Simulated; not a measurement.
**C6H10: up Jacob's ladder to CCSD(T)**

How much do the methods differ for C6H10? The plan is to run it at one geometry with functionals of several rungs and with coupled cluster. The yardstick is the atomisation energy at the CCSD(T) limit.

Computed with an electronic-structure code, Gaussian basis. Level: functionals in def2-TZVPP, the program's frozen cores in correlated methods.

The runs, in order: LDA (SPW92), PBE-D4, revPBE-D4, BLYP-D4, r2SCAN-D4, B97M-V, PBE0-D4, B3LYP-D4, r2SCANh-D4, r2SCAN0-D4, HSE06-D4, BHLYP-D4, CAM-B3LYP-D4, LC-ωPBE, ωB97X-V, ωB97M-V, B2PLYP, PBE-QIDH; CCSD(T)/def2-SVP; CCSD(T)/def2-TZVPP; MP2/def2-QZVPP; extrapolation to the limit; RPA on PBE.

## 1. The geometry

All runs share one geometry, relaxed beforehand with PBE0-D4 in a triple-zeta def2 set.

SMILES `CC1=CCCC1`, 16 atoms, charge 0, spin multiplicity 1.

Atoms are counted from 1 here; the program's logs count them from 0.

Bond lengths: C1–C2 1.486 Å, C1–H7 1.096 Å, C1–H8 1.095 Å, C1–H9 1.091 Å, C2–C3 1.331 Å, C2–C6 1.506 Å, C3–C4 1.499 Å, C3–H10 1.085 Å, C4–C5 1.538 Å, C4–H11 1.094 Å, C4–H12 1.098 Å, C5–C6 1.534 Å, C5–H13 1.093 Å, C5–H14 1.091 Å, C6–H15 1.095 Å, C6–H16 1.099 Å. Angles: C2–C1–H7 110.9°, C2–C1–H8 111.0°, C2–C1–H9 111.7°, H7–C1–H8 106.5°, H7–C1–H9 108.2°, H8–C1–H9 108.3°, C1–C2–C3 127.5°, C1–C2–C6 121.7°, C3–C2–C6 110.8°, C2–C3–C4 112.6°, C2–C3–H10 124.3°, C4–C3–H10 123.1°, C3–C4–C5 102.8°, C3–C4–H11 113.2°, C3–C4–H12 110.5°, C5–C4–H11 112.4°, C5–C4–H12 111.8°, H11–C4–H12 106.2° and more.

As a file:

```tsv
atom	x (Å)	y (Å)	z (Å)
C1	-0.1823	0.1540	2.1967
C2	0.0396	0.0388	0.7318
C3	1.2047	-0.0273	0.0915
C4	1.0388	-0.2036	-1.3882
C5	-0.4495	0.1164	-1.6054
C6	-1.1088	-0.0823	-0.2342
H7	-0.7528	-0.7017	2.5741
H8	-0.7680	1.0478	2.4364
H9	0.7595	0.2044	2.7454
H10	2.1732	-0.0058	0.5800
H11	1.6948	0.4453	-1.9758
H12	1.2813	-1.2334	-1.6828
H13	-0.5499	1.1634	-1.9027
H14	-0.9057	-0.4880	-2.3912
H15	-1.9024	0.6457	-0.0371
H16	-1.5723	-1.0738	-0.1385
```

## 2. LDA

This LDA is Slater exchange with PW92 correlation.

in.yaml reads:

```yaml
crystal:
  periodic: [false, false, false]
  atoms:
    - {symbol: C, position_ang: [-0.182271, 0.154010, 2.196677]}
    - {symbol: C, position_ang: [0.039596, 0.038846, 0.731809]}
    - {symbol: C, position_ang: [1.204671, -0.027261, 0.091468]}
    - {symbol: C, position_ang: [1.038786, -0.203640, -1.388153]}
    - {symbol: C, position_ang: [-0.449466, 0.116406, -1.605394]}
    - {symbol: C, position_ang: [-1.108805, -0.082302, -0.234160]}
    - {symbol: H, position_ang: [-0.752842, -0.701724, 2.574092]}
    - {symbol: H, position_ang: [-0.768048, 1.047791, 2.436391]}
    - {symbol: H, position_ang: [0.759503, 0.204421, 2.745434]}
    - {symbol: H, position_ang: [2.173162, -0.005772, 0.579975]}
    - {symbol: H, position_ang: [1.694774, 0.445294, -1.975782]}
    - {symbol: H, position_ang: [1.281260, -1.233399, -1.682791]}
    - {symbol: H, position_ang: [-0.549924, 1.163427, -1.902746]}
    - {symbol: H, position_ang: [-0.905714, -0.488040, -2.391221]}
    - {symbol: H, position_ang: [-1.902353, 0.645720, -0.037101]}
    - {symbol: H, position_ang: [-1.572329, -1.073769, -0.138507]}
basis:
  gaussian: {orbitals: def2-TZVPP}
hamiltonian: {xc: lda}
output: {orbitals: {seedname: orbitals}}
```

Run with:

```bash
> dft run in.yaml --threads 2 --pin off --events-out ev --progress --plain --max-ram 32768MiB --backend cuda --devices 0, --max-vram 18GiB
```

After this run come: PBE-D4 (GGA); revPBE-D4 (GGA); BLYP-D4 (GGA); r2SCAN-D4 (meta-GGA); B97M-V (meta-GGA); B3LYP-D4 (hybrid); r2SCANh-D4 (hybrid); r2SCAN0-D4 (hybrid); HSE06-D4 (hybrid); BHLYP-D4 (hybrid); CAM-B3LYP-D4 (range-separated); LC-ωPBE (range-separated); ωB97X-V (range-separated); ωB97M-V (range-separated); B2PLYP (double hybrid); PBE-QIDH (double hybrid); CCSD(T) in def2-SVP; CCSD(T) in def2-TZVPP; MP2 in def2-QZVPP; RPA on PBE orbitals.

**Question.** What will the summary of the whole plan be? Wanted: atomisation energy, CCSD(T)/CBS; farthest beyond LDA; mean size of error, GGA; mean size of error, meta-GGA; mean size of error, hybrid; mean size of error, range-separated; mean size of error, double hybrid; gap, smallest and largest; T1 diagnostic.

**Answer**, as computed:

| quantity | value |
| --- | --- |
| atomisation energy, CCSD(T)/CBS | 6765.9 kJ/mol |
| functionals within 33.8 kJ/mol (0.5 %) | revPBE-D4, BLYP-D4, r2SCAN-D4, B97M-V, B3LYP-D4, r2SCANh-D4, r2SCAN0-D4, LC-ωPBE, ωB97X-V, ωB97M-V, PBE-QIDH |
| farthest beyond LDA | PBE-D4 (+170.7 kJ/mol) |
| mean size of error, GGA | 71.8 kJ/mol |
| mean size of error, meta-GGA | 27.6 kJ/mol |
| mean size of error, hybrid | 62.0 kJ/mol |
| mean size of error, range-separated | 27.0 kJ/mol |
| mean size of error, double hybrid | 40.4 kJ/mol |
| gap, smallest and largest | 5.13 eV (LDA (SPW92)), 12.29 eV (LC-ωPBE) |
| T1 diagnostic | 0.0096 |
| triples share of the correlation energy | 4.2 % |

LDA overbinds by 950.9 kJ/mol (14 %). PBE-D4 is off by +170.7 kJ/mol. Double hybrids carry the basis error of their MP2 part in triple zeta, and no dispersion term here, so their miss is partly the set-up's. The rungs range-separated, meta-GGA miss on average by less than the doubt on the reference (33.8 kJ/mol), so they tie. Misses under about 33.8 kJ/mol are within the doubt on the reference itself, which lacks core-valence correlation, relativity and higher excitations. Hartree-Fock recovers 76 % of the binding; the rest is correlation. CCSD(T) in def2-SVP is off by -224.7 kJ/mol, worse than the median functional, from the basis alone. Orbital gaps span 5.1 to 12.3 eV; exact exchange widens them. Against the measured enthalpy of formation, CCSD(T)/CBS is off by +18.8 kJ/mol and PBE-D4 by -151.9 kJ/mol. Left out at every level are anharmonicity, which would lower the calculated values a little, and the spin-orbit lowering of the C atoms, which would raise them a little; core-valence correlation, missing in the reference, would lower it.

**Sources of the measured values.**

From CRC Handbook of Chemistry and Physics, for the gas of C6H10 at 298.15 K: enthalpy of formation -3.8 kJ/mol.

Cost: 23 of the runs behind this (inputs of 16 atoms) took 9 s to 3.8 min of wall time each (median 15 s), on one NVIDIA H100 GPU, with 2 threads of AMD EPYC 7R13. Of these: B97M-V/def2-TZVPP single point, 9 s; BHLYP-D4/def2-TZVPP single point, 13 s; r2SCANh-D4/def2-TZVPP single point, 14 s; r2SCAN-D4/def2-TZVPP single point, 16 s; LC-wPBE/def2-TZVPP single point, 19 s; PBE0-D4/def2-TZVP vibrational analysis, 3.8 min. Each time covers all that its run computed. The hosts and some GPUs were shared with other jobs. The program was a development build.
